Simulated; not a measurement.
AlRu (CsCl type, Pm-3m), plane-wave PAW PBEsol, all energies at zero smearing, with the estimated change up to a 700 eV cutoff added, with one set of potentials and settings (totals compare only within such a set). Cell of 2 atoms (1 Al, 1 Ru): -6342.303 eV.

```json
[
 {"element": "Al", "reference phase": "Fm-3m, 1 atoms in the cell", "E (eV/atom)": "-524.5507"},
 {"element": "Ru", "reference phase": "P6_3/mmc, 2 atoms in the cell", "E (eV/atom)": "-5816.5026"}
]
```

Formation energy per atom, worked out: (-6342.303 − 1×(-524.5507) − 1×(-5816.5026))/2 = -0.625 eV/atom (-60 kJ per mol of atoms), at 0 K, without zero-point energy or fitted corrections.

Measured, for comparison: ΔH_f (eV/atom) -0.64 [room temperature; 298 K; as given in Amanda Wang, Ryan Kingsbury, Matthew McDermott et al., Scientific Reports (2021), doi:10.1038/s41598-021-94550-5] against -0.62. The calculation is for a static lattice.

The PBEsol relaxation kept the symmetry of its start; phonons on a q-mesh show no instability. No spin polarisation was allowed. The references are the lowest solids computed at this level, not always the standard phases.

Potentials: the later of the program's two PAW sets.
